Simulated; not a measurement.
Zinc-blende CuBr, relaxed (plane waves) with several semilocal functionals. Each gives its own volume and its own bulk modulus:

```tsv
level	V0 (Å³/atom)	bulk modulus (GPa)	ln V0	ln B0
LDA	20.831	64.18	3.0364	4.1617
PBEsol-D3(BJ)	20.999	61.48	3.0445	4.1187
PBE-D3(BJ)	22.260	50.86	3.1028	3.9291
PBE-D4	22.263	51.16	3.1029	3.9350
r²SCAN	22.613	49.53	3.1185	3.9026
revPBE	24.487	35.83	3.1981	3.5788
```

Task: Fit a straight line to ln B0 against ln V0. What does it predict for PBEsol, whose volume is 21.774 Å³/atom?

Result: With x = ln V0 and y = ln B0: means 3.10053 and 3.93765; Σ(Δx Δy) = -0.06018, Σ(Δx²) = 0.01711, so the slope is -3.52. At x = 3.0807 the line gives y = 3.93765 + (-3.52) × (3.0807 − 3.10053) = 4.0075, or 55.01 GPa. The run with PBEsol gives 54.85 GPa, -0.3 % from the line. The rows used scatter about it by up to 2.9 %, while the largest value lies 79 % above the smallest.

Measured: 36.6 GPa (measured, temperature not stated, no zero-point or thermal correction; as tabulated in Gopakumar et al. (2017), arXiv:1612.07068).

The program's density-functional and Hartree–Fock values are scalar-relativistic unless marked +SOC, with PAW data made under PBE.

The program is a quantum-chemistry and plane-wave code.
